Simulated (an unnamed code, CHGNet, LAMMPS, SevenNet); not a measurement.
# Surface energy (computed: mean of the (100), (110) and (111) faces) of fcc Ir: levels of theory against measurement

Reference value: 3 J/m² (measured, 0 K, average face, approximate extrapolation to 0 K; as tabulated in Mehl and Papaconstantopoulos (1996), arXiv:mtrl-th/9602003).

Q: What do Lennard-Jones jacobson2022, MEAM library.meam-Ir, CHGNet-r²SCAN, SevenNet-l3i5, LDA, PBE, PBEsol give, and how far is each from the reference?

A: 
| level (code) | value (J/m²) | difference (%) |
|---|---|---|
| Lennard-Jones jacobson2022 (LAMMPS) | 6.49 | +116 |
| MEAM library.meam-Ir (LAMMPS) | 2.93 | -2.3 |
| CHGNet-r²SCAN (CHGNet) | 1.61 | -46 |
| SevenNet-l3i5 (SevenNet) | 2.63 | -12.3 |
| LDA (unnamed code) | 3.30 | +10.0 |
| PBE (unnamed code) | 2.70 | -10.0 |
| PBEsol (unnamed code) | 3.13 | +4.3 |

Nearest, and too close to rank given doubts on the reference and the settings, and for temperature and zero-point motion: MEAM library.meam-Ir (-2.3 %), PBEsol (+4.3 %), LDA (+10.0 %), PBE (-10.0 %). Farthest off: Lennard-Jones jacobson2022 (+116 %). Within 30 %: MEAM library.meam-Ir, SevenNet-l3i5, LDA, PBE, PBEsol.

Density-functional levels without +SOC have no spin–orbit coupling. Computed faces are unreconstructed. Each level is taken at its own relaxed cell. The unnamed code's density-functional and Hartree–Fock values are scalar-relativistic unless marked +SOC, with PAW data made under PBE.

Empirical potentials (Lennard-Jones jacobson2022, MEAM library.meam-Ir) are fitted to chosen data, which need not cover the solid at hand: agreement can be built in, and what lay outside the fit can be far off. Machine-learned potentials (CHGNet-r²SCAN, SevenNet-l3i5) are trained on DFT data, which may include these solids.

Differences are worked out from the printed values.

The unnamed code is a first-principles code.
